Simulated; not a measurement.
Rock-salt ScN was calculated with rVV10 (PAW).

Numerical settings: plane-wave cutoff 520 eV, 14×14×14 k mesh, Fermi–Dirac smearing 0.01 eV, scalar-relativistic PAW data made under PBE.

Properties against volume:

```tsv
V (Å³/atom)	P (GPa)	smallest gap on the k mesh (eV)
10.921	13.90	0.000
11.154	8.78	0.000
11.386	4.18	0.000
11.619	0.02	0.025
11.851	-3.74	0.056
12.083	-7.14	0.085
12.316	-10.20	0.112
```

Measured, for comparison: band gap 0.9 ± 0.1 eV (temperature not stated, no zero-point or thermal correction, indirect Γ-X, our sources range from 0.90 to 1.30; as tabulated in Qteish et al. (2006), arXiv:cond-mat/0611435).

The program is a code for electronic structure.
